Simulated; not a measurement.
# PH (singlet): PBE-QIDH, RKS PBE0 over a scan of the distance P1–H2, aug-cc-pVDZ

Aim: run PH (singlet) with these functionals over a scan of the distance P1–H2, and hold them against the top wave-function level at the same points.

Computed with an electronic-structure code, Gaussian basis. Level: aug-cc-pVDZ, all electrons in the functionals, frozen cores in the correlation of double hybrids and RPA.

Plan: PBE-QIDH, RKS PBE0, at 1.152 Å; 1.307 Å; 1.427 Å; 1.555 Å; 1.754 Å; 1.986 Å; 2.230 Å; 2.641 Å; 3.108 Å; 3.910 Å; 4.900 Å.

24 further runs of the same task are left out: 4 for a known fault of the program, 17 that didn't finish, 3 set aside as unsound or not needed. Runs told in other sessions of the task aren't counted.

## Step 1: The system

The geometry derives from a PBE0/def2-TZVP stationary point (not a proven minimum). One bond is set to the value named and the two fragments are kept rigid.

2 atoms, charge 0, spin multiplicity 1.

Atoms are counted from 1 here; the program's logs count them from 0.

Bond lengths: P1–H2 1.427 Å.

No dispersion term is added.

The geometry shown and the zero of energy belong to the point 1.427 Å. The yardstick, FCI, and other wave-function levels (R restricted, U unrestricted, valence and pair active spaces) come from earlier runs.

## Step 2: PBE-QIDH, 1.152 Å

Input file in.yaml:

```yaml
crystal:
  periodic: [false, false, false]
  atoms:
    - {symbol: P, position_ang: [0.000000, 0.000000, 0.000000]}
    - {symbol: H, position_ang: [0.000000, 0.000000, 1.152000]}
basis:
  gaussian: {orbitals: aug-cc-pVDZ}
magnetization: {spin_polarized: true, initial_magnetization: 0}
hamiltonian: {xc: {name: PBE-QIDH}}
correlation: {electrons: outside_noble_gas}
```

Launch:

```bash
$ dft run in.yaml --threads 1 --pin off --events-out ev --progress --plain --max-ram 2393MiB
```

The log of the run:

```text
Functional definition: PBE-QIDH
  name "PBE-QIDH"
  cite "Brémond, Sancho-García, Pérez-Jiménez & Adamo, J. Chem. Phys. 141, 031101 (2014) doi:10.1063/1.4890314"
  cite "Perdew, Burke & Ernzerhof, Phys. Rev. Lett. 77, 3865 (1996) doi:10.1103/PhysRevLett.77.3865"
  parameter a = 3^(-1/3)
  parameter c = 1/3
  exchange = (1 - a)*pbe_x + a*exact_x
  correlation = (1 - c)*pbe_c + c*(mp2_os + mp2_ss)
365 factors; integrals over basis functions are off by at most 2.7e-4 eV
mean field evaluation 1: about -9292.7943 eV, gradient 3.5e0 eV
mean field evaluation 2: about -9292.7946 eV, gradient 3.5e0 eV
mean field evaluation 4: about -9292.9019 eV, gradient 1.5e-1 eV
mean field evaluation 8: about -9292.9022 eV, gradient 1.0e-3 eV
mean field evaluation 16: about -9293.1267 eV, gradient 1.4e0 eV
mean field evaluation 32: about -9293.4548 eV, gradient 8.4e0 eV
mean field -9294.25224272 eV, -341.5574700496 hartree, gradient 2.3e-6 eV, S^2 1.020551; 3 other end points of the search recorded, 0 dependent functions left out
5 core orbitals not correlated: weight in the atoms' cores, before any rotation towards them, 1.000 or more for the frozen orbitals, at most 0.000 for the correlated occupied ones
reference -9294.25225813 eV, -341.5574706157 hartree; 3, 3 occupied and 28, 28 virtual orbitals, 365 factors
second order -2.59028540 eV of doubles, -0.00000000 eV of singles
Total energy: -9295.11568660 eV, -341.5892010267 hartree
```

Run time: 0.99 s. Hardware: 1 thread of Intel Xeon at 2.60GHz, shared host.

From the report: ⟨S²⟩ of the determinant 1.021 (pure singlet: 0.00). The determinant of PBE-QIDH (⟨S²⟩ 1.02) is far from a pure spin state, so its energy mixes those of several spin states; that is harmless only where they are near-degenerate.

## Step 3: PBE-QIDH, 1.307 Å

in.yaml, as its differences from that of step 2:

```diff
@@ -4,3 +4,3 @@
     - {symbol: P, position_ang: [0.000000, 0.000000, 0.000000]}
-    - {symbol: H, position_ang: [0.000000, 0.000000, 1.152000]}
+    - {symbol: H, position_ang: [0.000000, 0.000000, 1.307000]}
 basis:
```

The command is unchanged.

The log of the run, shortened:

```text
Functional definition: PBE-QIDH
  name "PBE-QIDH"
  cite "Brémond, Sancho-García, Pérez-Jiménez & Adamo, J. Chem. Phys. 141, 031101 (2014) doi:10.1063/1.4890314"
  cite "Perdew, Burke & Ernzerhof, Phys. Rev. Lett. 77, 3865 (1996) doi:10.1103/PhysRevLett.77.3865"
[...]
365 factors; integrals over basis functions are off by at most 6.6e-4 eV
[...]
mean field -9295.37861767 eV, -341.5988635655 hartree, gradient 2.3e-6 eV, S^2 1.020635; 3 other end points of the search recorded, 0 dependent functions left out
5 core orbitals not correlated: weight in the atoms' cores, before any rotation towards them, 1.000 or more for the frozen orbitals, at most 0.000 for the correlated occupied ones
reference -9295.37863377 eV, -341.5988641570 hartree; 3, 3 occupied and 28, 28 virtual orbitals, 365 factors
second order -2.61715300 eV of doubles, -0.00000000 eV of singles
Total energy: -9296.25101810 eV, -341.6309236899 hartree
```

It took 1.1 s on 1 thread of Intel Xeon at 2.60GHz, shared host.

From the report: ⟨S²⟩ of the determinant 1.021 (pure singlet: 0.00). The determinant of PBE-QIDH (⟨S²⟩ 1.02) is far from a pure spin state, so its energy mixes those of several spin states; that is harmless only where they are near-degenerate.

## Step 4: PBE-QIDH, 1.427 Å

in.yaml, as its differences from that of step 3:

```diff
@@ -4,3 +4,3 @@
     - {symbol: P, position_ang: [0.000000, 0.000000, 0.000000]}
-    - {symbol: H, position_ang: [0.000000, 0.000000, 1.307000]}
+    - {symbol: H, position_ang: [0.000000, 0.000000, 1.427400]}
 basis:
```

The command is unchanged.

The log of the run, shortened:

```text
Functional definition: PBE-QIDH
  name "PBE-QIDH"
  cite "Brémond, Sancho-García, Pérez-Jiménez & Adamo, J. Chem. Phys. 141, 031101 (2014) doi:10.1063/1.4890314"
  cite "Perdew, Burke & Ernzerhof, Phys. Rev. Lett. 77, 3865 (1996) doi:10.1103/PhysRevLett.77.3865"
[...]
365 factors; integrals over basis functions are off by at most 1.1e-3 eV
[...]
mean field -9295.57478489 eV, -341.6060725777 hartree, gradient 2.7e-6 eV, S^2 1.020708; 3 other end points of the search recorded, 0 dependent functions left out
5 core orbitals not correlated: weight in the atoms' cores, before any rotation towards them, 1.000 or more for the frozen orbitals, at most 0.000 for the correlated occupied ones
reference -9295.57480161 eV, -341.6060731923 hartree; 3, 3 occupied and 28, 28 virtual orbitals, 365 factors
second order -2.64534906 eV of doubles, -0.00000000 eV of singles
Total energy: -9296.45658463 eV, -341.6384781206 hartree
```

It took 1.1 s on 1 thread of Intel Xeon at 2.60GHz, shared host.

From the report: ⟨S²⟩ of the determinant 1.021 (pure singlet: 0.00). The determinant of PBE-QIDH (⟨S²⟩ 1.02) is far from a pure spin state, so its energy mixes those of several spin states; that is harmless only where they are near-degenerate.

## Step 5: PBE-QIDH, 1.555 Å

in.yaml, as its differences from that of step 4:

```diff
@@ -4,3 +4,3 @@
     - {symbol: P, position_ang: [0.000000, 0.000000, 0.000000]}
-    - {symbol: H, position_ang: [0.000000, 0.000000, 1.427400]}
+    - {symbol: H, position_ang: [0.000000, 0.000000, 1.555000]}
 basis:
```

The command is unchanged.

The log of the run, shortened:

```text
Functional definition: PBE-QIDH
  name "PBE-QIDH"
  cite "Brémond, Sancho-García, Pérez-Jiménez & Adamo, J. Chem. Phys. 141, 031101 (2014) doi:10.1063/1.4890314"
  cite "Perdew, Burke & Ernzerhof, Phys. Rev. Lett. 77, 3865 (1996) doi:10.1103/PhysRevLett.77.3865"
[...]
365 factors; integrals over basis functions are off by at most 1.1e-3 eV
[...]
mean field -9295.43091419 eV, -341.6007854273 hartree, gradient 9.5e-7 eV, S^2 1.020777; 3 other end points of the search recorded, 0 dependent functions left out
5 core orbitals not correlated: weight in the atoms' cores, before any rotation towards them, 1.000 or more for the frozen orbitals, at most 0.000 for the correlated occupied ones
reference -9295.43093163 eV, -341.6007860680 hartree; 3, 3 occupied and 28, 28 virtual orbitals, 365 factors
second order -2.68115864 eV of doubles, -0.00000000 eV of singles
Total energy: -9296.32465118 eV, -341.6336296556 hartree
```

Wall time 1.1 s (1 thread of Intel Xeon at 2.60GHz, shared host).

From the report: ⟨S²⟩ of the determinant 1.021 (pure singlet: 0.00). The determinant of PBE-QIDH (⟨S²⟩ 1.02) is far from a pure spin state, so its energy mixes those of several spin states; that is harmless only where they are near-degenerate.

From 1.427 Å: +12.7 kJ/mol.

## Step 6: PBE-QIDH, 1.754 Å

in.yaml, as its differences from that of step 5:

```diff
@@ -4,3 +4,3 @@
     - {symbol: P, position_ang: [0.000000, 0.000000, 0.000000]}
-    - {symbol: H, position_ang: [0.000000, 0.000000, 1.555000]}
+    - {symbol: H, position_ang: [0.000000, 0.000000, 1.754000]}
 basis:
```

The command is unchanged.

The log of the run, shortened:

```text
Functional definition: PBE-QIDH
  name "PBE-QIDH"
  cite "Brémond, Sancho-García, Pérez-Jiménez & Adamo, J. Chem. Phys. 141, 031101 (2014) doi:10.1063/1.4890314"
  cite "Perdew, Burke & Ernzerhof, Phys. Rev. Lett. 77, 3865 (1996) doi:10.1103/PhysRevLett.77.3865"
[...]
365 factors; integrals over basis functions are off by at most 1.4e-3 eV
[...]
mean field -9294.85158033 eV, -341.5794953006 hartree, gradient 5.4e-7 eV, S^2 1.020854; 3 other end points of the search recorded, 0 dependent functions left out
5 core orbitals not correlated: weight in the atoms' cores, before any rotation towards them, 1.000 or more for the frozen orbitals, at most 0.000 for the correlated occupied ones
reference -9294.85159847 eV, -341.5794959670 hartree; 3, 3 occupied and 28, 28 virtual orbitals, 365 factors
second order -2.75117292 eV of doubles, -0.00000000 eV of singles
Total energy: -9295.76865611 eV, -341.6131972137 hartree
```

It took 1 s on 1 thread of Intel Xeon at 2.60GHz, shared host.

From the report: ⟨S²⟩ of the determinant 1.021 (pure singlet: 0.00). The determinant of PBE-QIDH (⟨S²⟩ 1.02) is far from a pure spin state, so its energy mixes those of several spin states; that is harmless only where they are near-degenerate.

From 1.427 Å: +66.4 kJ/mol.

## Step 7: PBE-QIDH, 1.986 Å

in.yaml, as its differences from that of step 6:

```diff
@@ -4,3 +4,3 @@
     - {symbol: P, position_ang: [0.000000, 0.000000, 0.000000]}
-    - {symbol: H, position_ang: [0.000000, 0.000000, 1.754000]}
+    - {symbol: H, position_ang: [0.000000, 0.000000, 1.986000]}
 basis:
```

Same command.

The log of the run, shortened:

```text
Functional definition: PBE-QIDH
  name "PBE-QIDH"
  cite "Brémond, Sancho-García, Pérez-Jiménez & Adamo, J. Chem. Phys. 141, 031101 (2014) doi:10.1063/1.4890314"
  cite "Perdew, Burke & Ernzerhof, Phys. Rev. Lett. 77, 3865 (1996) doi:10.1103/PhysRevLett.77.3865"
[...]
363 factors; integrals over basis functions are off by at most 1.6e-3 eV
[...]
mean field -9293.98715020 eV, -341.5477280790 hartree, gradient 2.7e-6 eV, S^2 1.020891; 5 other end points of the search recorded, 0 dependent functions left out
5 core orbitals not correlated: weight in the atoms' cores, before any rotation towards them, 1.000 or more for the frozen orbitals, at most 0.000 for the correlated occupied ones
reference -9293.98716848 eV, -341.5477287510 hartree; 3, 3 occupied and 28, 28 virtual orbitals, 363 factors
second order -2.86004697 eV of doubles, -0.00000000 eV of singles
Total energy: -9294.94051747 eV, -341.5827636801 hartree
```

Wall time 1.4 s (1 thread of Intel Xeon at 2.60GHz, shared host).

From the report: ⟨S²⟩ of the determinant 1.021 (pure singlet: 0.00). The determinant of PBE-QIDH (⟨S²⟩ 1.02) is far from a pure spin state, so its energy mixes those of several spin states; that is harmless only where they are near-degenerate.

From 1.427 Å: +146.3 kJ/mol.

## Step 8: PBE-QIDH, 2.230 Å

in.yaml, as its differences from that of step 7:

```diff
@@ -4,3 +4,3 @@
     - {symbol: P, position_ang: [0.000000, 0.000000, 0.000000]}
-    - {symbol: H, position_ang: [0.000000, 0.000000, 1.986000]}
+    - {symbol: H, position_ang: [0.000000, 0.000000, 2.230000]}
 basis:
```

Launched as before.

The log of the run, shortened:

```text
Functional definition: PBE-QIDH
  name "PBE-QIDH"
  cite "Brémond, Sancho-García, Pérez-Jiménez & Adamo, J. Chem. Phys. 141, 031101 (2014) doi:10.1063/1.4890314"
  cite "Perdew, Burke & Ernzerhof, Phys. Rev. Lett. 77, 3865 (1996) doi:10.1103/PhysRevLett.77.3865"
[...]
363 factors; integrals over basis functions are off by at most 1.1e-3 eV
[...]
mean field -9293.22741185 eV, -341.5198082095 hartree, gradient 1.6e-6 eV, S^2 1.442706; 9 other end points of the search recorded, 0 dependent functions left out
5 core orbitals not correlated: weight in the atoms' cores, before any rotation towards them, 1.000 or more for the frozen orbitals, at most 0.000 for the correlated occupied ones
reference -9293.22743048 eV, -341.5198088942 hartree; 3, 3 occupied and 28, 28 virtual orbitals, 363 factors
second order -2.34618210 eV of doubles, -0.00000000 eV of singles
Total energy: -9294.00949118 eV, -341.5485490949 hartree
```

Run time: 1.8 s. Hardware: 1 thread of Intel Xeon at 2.60GHz, shared host.

From the report: ⟨S²⟩ of the determinant 1.443 (pure singlet: 0.00). The determinant of PBE-QIDH (⟨S²⟩ 1.44) is far from a pure spin state, so its energy mixes those of several spin states; that is harmless only where they are near-degenerate.

From 1.427 Å: +236.1 kJ/mol.

## Step 9: PBE-QIDH, 2.641 Å

in.yaml, as its differences from that of step 8:

```diff
@@ -4,3 +4,3 @@
     - {symbol: P, position_ang: [0.000000, 0.000000, 0.000000]}
-    - {symbol: H, position_ang: [0.000000, 0.000000, 2.230000]}
+    - {symbol: H, position_ang: [0.000000, 0.000000, 2.641000]}
 basis:
```

The command is unchanged.

The log of the run, shortened:

```text
Functional definition: PBE-QIDH
  name "PBE-QIDH"
  cite "Brémond, Sancho-García, Pérez-Jiménez & Adamo, J. Chem. Phys. 141, 031101 (2014) doi:10.1063/1.4890314"
  cite "Perdew, Burke & Ernzerhof, Phys. Rev. Lett. 77, 3865 (1996) doi:10.1103/PhysRevLett.77.3865"
[...]
363 factors; integrals over basis functions are off by at most 8.0e-4 eV
[...]
mean field -9292.70773075 eV, -341.5007102816 hartree, gradient 2.0e-6 eV, S^2 1.844422; 13 other end points of the search recorded, 0 dependent functions left out
5 core orbitals not correlated: weight in the atoms' cores, before any rotation towards them, 1.000 or more for the frozen orbitals, at most 0.000 for the correlated occupied ones
reference -9292.70774935 eV, -341.5007109650 hartree; 3, 3 occupied and 28, 28 virtual orbitals, 363 factors
second order -1.93059441 eV of doubles, -0.00000000 eV of singles
Total energy: -9293.35128082 eV, -341.5243603103 hartree
```

Run time: 2.7 s. Hardware: 1 thread of Intel Xeon at 2.60GHz, shared host.

From the report: ⟨S²⟩ of the determinant 1.844 (pure singlet: 0.00). The determinant of PBE-QIDH (⟨S²⟩ 1.84) is far from a pure spin state, so its energy mixes those of several spin states; that is harmless only where they are near-degenerate.

From 1.427 Å: +299.6 kJ/mol.

## Step 10: PBE-QIDH, 3.108 Å

in.yaml, as its differences from that of step 9:

```diff
@@ -4,3 +4,3 @@
     - {symbol: P, position_ang: [0.000000, 0.000000, 0.000000]}
-    - {symbol: H, position_ang: [0.000000, 0.000000, 2.641000]}
+    - {symbol: H, position_ang: [0.000000, 0.000000, 3.108000]}
 basis:
```

Same command.

The log of the run, shortened:

```text
Functional definition: PBE-QIDH
  name "PBE-QIDH"
  cite "Brémond, Sancho-García, Pérez-Jiménez & Adamo, J. Chem. Phys. 141, 031101 (2014) doi:10.1063/1.4890314"
  cite "Perdew, Burke & Ernzerhof, Phys. Rev. Lett. 77, 3865 (1996) doi:10.1103/PhysRevLett.77.3865"
[...]
363 factors; integrals over basis functions are off by at most 9.0e-4 eV
[...]
mean field -9292.53830958 eV, -341.4944841682 hartree, gradient 1.3e-7 eV, S^2 1.978221; 11 other end points of the search recorded, 0 dependent functions left out
5 core orbitals not correlated: weight in the atoms' cores, before any rotation towards them, 1.000 or more for the frozen orbitals, at most 0.000 for the correlated occupied ones
reference -9292.53832818 eV, -341.4944848519 hartree; 3, 3 occupied and 28, 28 virtual orbitals, 363 factors
second order -1.81877641 eV of doubles, -0.00000000 eV of singles
Total energy: -9293.14458698 eV, -341.5167644520 hartree
```

Run time: 3.6 s. Hardware: 1 thread of Intel Xeon at 2.60GHz, shared host.

From the report: ⟨S²⟩ of the determinant 1.978 (pure singlet: 0.00). The determinant of PBE-QIDH (⟨S²⟩ 1.98) is far from a pure spin state, so its energy mixes those of several spin states; that is harmless only where they are near-degenerate.

From 1.427 Å: +319.6 kJ/mol.

## Step 11: PBE-QIDH, 3.910 Å

in.yaml, as its differences from that of step 10:

```diff
@@ -4,3 +4,3 @@
     - {symbol: P, position_ang: [0.000000, 0.000000, 0.000000]}
-    - {symbol: H, position_ang: [0.000000, 0.000000, 3.108000]}
+    - {symbol: H, position_ang: [0.000000, 0.000000, 3.910000]}
 basis:
```

Launched as before.

The log of the run, shortened:

```text
Functional definition: PBE-QIDH
  name "PBE-QIDH"
  cite "Brémond, Sancho-García, Pérez-Jiménez & Adamo, J. Chem. Phys. 141, 031101 (2014) doi:10.1063/1.4890314"
  cite "Perdew, Burke & Ernzerhof, Phys. Rev. Lett. 77, 3865 (1996) doi:10.1103/PhysRevLett.77.3865"
[...]
363 factors; integrals over basis functions are off by at most 8.2e-4 eV
[...]
mean field -9292.48084261 eV, -341.4923722963 hartree, gradient 4.2e-9 eV, S^2 2.022199; 12 other end points of the search recorded, 0 dependent functions left out
5 core orbitals not correlated: weight in the atoms' cores, before any rotation towards them, 1.000 or more for the frozen orbitals, at most 0.000 for the correlated occupied ones
reference -9292.48086224 eV, -341.4923730175 hartree; 3, 3 occupied and 28, 28 virtual orbitals, 363 factors
second order -1.78071063 eV of doubles, -0.00000000 eV of singles
Total energy: -9293.07443245 eV, -341.5141863204 hartree
```

Run time: 6 s. Hardware: 1 thread of Intel Xeon at 2.60GHz, shared host.

From the report: ⟨S²⟩ of the determinant 2.022 (pure singlet: 0.00). The determinant of PBE-QIDH (⟨S²⟩ 2.02) is far from a pure spin state, so its energy mixes those of several spin states; that is harmless only where they are near-degenerate.

From 1.427 Å: +326.3 kJ/mol.

## Step 12: PBE-QIDH, 4.900 Å

in.yaml, as its differences from that of step 11:

```diff
@@ -4,3 +4,3 @@
     - {symbol: P, position_ang: [0.000000, 0.000000, 0.000000]}
-    - {symbol: H, position_ang: [0.000000, 0.000000, 3.910000]}
+    - {symbol: H, position_ang: [0.000000, 0.000000, 4.900000]}
 basis:
```

Launched as before.

The log of the run, shortened:

```text
Functional definition: PBE-QIDH
  name "PBE-QIDH"
  cite "Brémond, Sancho-García, Pérez-Jiménez & Adamo, J. Chem. Phys. 141, 031101 (2014) doi:10.1063/1.4890314"
  cite "Perdew, Burke & Ernzerhof, Phys. Rev. Lett. 77, 3865 (1996) doi:10.1103/PhysRevLett.77.3865"
[...]
363 factors; integrals over basis functions are off by at most 5.4e-4 eV
[...]
mean field -9292.47380464 eV, -341.4921136557 hartree, gradient 1.9e-10 eV, S^2 2.026935; 13 other end points of the search recorded, 0 dependent functions left out
5 core orbitals not correlated: weight in the atoms' cores, before any rotation towards them, 1.000 or more for the frozen orbitals, at most 0.000 for the correlated occupied ones
reference -9292.47382580 eV, -341.4921144332 hartree; 3, 3 occupied and 28, 28 virtual orbitals, 363 factors
second order -1.77395459 eV of doubles, -0.00000000 eV of singles
Total energy: -9293.06514400 eV, -341.5138449761 hartree
```

Wall time 9 s (1 thread of Intel Xeon at 2.60GHz, shared host).

From the report: ⟨S²⟩ of the determinant 2.027 (pure singlet: 0.00). The determinant of PBE-QIDH (⟨S²⟩ 2.03) is far from a pure spin state, so its energy mixes those of several spin states; that is harmless only where they are near-degenerate.

From 1.427 Å: +327.2 kJ/mol.

## Step 13: RKS PBE0, 1.152 Å

Input file in.yaml:

```yaml
crystal:
  periodic: [false, false, false]
  atoms:
    - {symbol: P, position_ang: [0.000000, 0.000000, 0.000000]}
    - {symbol: H, position_ang: [0.000000, 0.000000, 1.152000]}
basis:
  gaussian: {orbitals: aug-cc-pVDZ}
hamiltonian: {xc: {name: PBE0}}
```

Launched as before.

The log of the run:

```text
Functional definition: PBE0
  name "PBE0"
  cite "Adamo & Barone, J. Chem. Phys. 110, 6158 (1999) doi:10.1063/1.478522"
  cite "Perdew, Burke & Ernzerhof, Phys. Rev. Lett. 77, 3865 (1996) doi:10.1103/PhysRevLett.77.3865"
  parent pbe
  parameter a = 0.25
  parameter kappa = 0.804
  parameter beta = 0.06672455060314922
  exchange = (1 - a)*pbe_x(kappa = kappa, mu = beta*pi^2/3) + a*exact_x
  correlation = pbe_c(beta = beta)
365 factors; integrals over basis functions are off by at most 2.7e-4 eV
mean field evaluation 1: about -9296.1812 eV, gradient 9.0e0 eV
mean field evaluation 2: about -9296.4275 eV, gradient 4.1e0 eV
mean field evaluation 4: about -9296.4906 eV, gradient 3.6e-1 eV
mean field evaluation 8: about -9296.4916 eV, gradient 6.2e-4 eV
mean field -9296.49156909 eV, -341.6397637758 hartree, gradient 3.3e-6 eV, S^2 0.000000; 0 other end points of the search recorded, 0 dependent functions left out
reference -9296.49160109 eV, -341.6397649516 hartree; 8, 8 occupied and 28, 28 virtual orbitals, 365 factors
Total energy: -9296.49160109 eV, -341.6397649516 hartree
```

Run time: 0.33 s. Hardware: 1 thread of Intel Xeon at 2.60GHz, shared host.

## Step 14: RKS PBE0, 1.307 Å

Input file in.yaml:

```yaml
crystal:
  periodic: [false, false, false]
  atoms:
    - {symbol: P, position_ang: [0.000000, 0.000000, 0.000000]}
    - {symbol: H, position_ang: [0.000000, 0.000000, 1.307000]}
basis:
  gaussian: {orbitals: aug-cc-pVDZ}
hamiltonian: {xc: {name: PBE0}}
```

Launched as before.

The log of the run:

```text
Functional definition: PBE0
  name "PBE0"
  cite "Adamo & Barone, J. Chem. Phys. 110, 6158 (1999) doi:10.1063/1.478522"
  cite "Perdew, Burke & Ernzerhof, Phys. Rev. Lett. 77, 3865 (1996) doi:10.1103/PhysRevLett.77.3865"
  parent pbe
  parameter a = 0.25
  parameter kappa = 0.804
  parameter beta = 0.06672455060314922
  exchange = (1 - a)*pbe_x(kappa = kappa, mu = beta*pi^2/3) + a*exact_x
  correlation = pbe_c(beta = beta)
365 factors; integrals over basis functions are off by at most 6.6e-4 eV
mean field evaluation 1: about -9297.4394 eV, gradient 7.2e0 eV
mean field evaluation 2: about -9297.6080 eV, gradient 3.2e0 eV
mean field evaluation 4: about -9297.6482 eV, gradient 3.5e-1 eV
mean field evaluation 8: about -9297.6483 eV, gradient 6.8e-4 eV
mean field evaluation 16: about -9297.6483 eV, gradient 5.7e-2 eV
mean field -9297.64828411 eV, -341.6822722686 hartree, gradient 3.4e-6 eV, S^2 0.000000; 1 other end points of the search recorded, 0 dependent functions left out
reference -9297.64831743 eV, -341.6822734931 hartree; 8, 8 occupied and 28, 28 virtual orbitals, 365 factors
Total energy: -9297.64831743 eV, -341.6822734931 hartree
```

Wall time 0.39 s (1 thread of Intel Xeon at 2.60GHz, shared host).

(Continued in part 2 of 2.)
